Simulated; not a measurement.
With plane-wave PAW HSE06, GeO₂ in the rutile structure (P4_2/mnm) relaxes to a = 4.409 Å, c = 2.862 Å. Ge has 6 nearest neighbours from 1.87 Å (octahedral); O has 3 nearest neighbours from 1.87 Å (trigonal planar).

The Kohn–Sham gap is 3.82 eV (direct). The valence maximum lies at Γ and the conduction minimum at Γ. Gap from HSE06 with spin–orbit coupling: 3.82 eV (at the special points and the edges found without it).

The bulk modulus is 239 GPa. Bader charges are Ge +2.62, O -1.31 e.

Measured, for comparison: gap (eV) 4.68 [direct (forbidden), UV absorption; temperature not stated; as given in Kelsey A. Mengle, Sieun Chae, Emmanouil Kioupakis, Journal of Applied Physics (2019), arXiv:1905.10301] against 3.82 (3.82 with spin–orbit coupling); a (Å) 4.397 [temperature not stated; as given in Shoichiro Saito, Tomoya Ono, Japanese Journal of Applied Physics (2011), arXiv:1008.4998] against 4.409; c (Å) 2.862 [room temperature; as given in Zenji Hiroi, Progress in Solid State Chemistry (2015), arXiv:1503.02262] against 2.862. The calculation is for a static lattice.

The cell was relaxed with HSE06 under the symmetry of its start. The hybrid was solved on a coarse mesh, the path and, where they were found, the r²SCAN edge points; its band edges are the extreme levels among these. Scalar-relativistic: spin–orbit coupling is off unless named, which matters more the heavier the elements.

Potentials: the later of the program's two PAW sets.
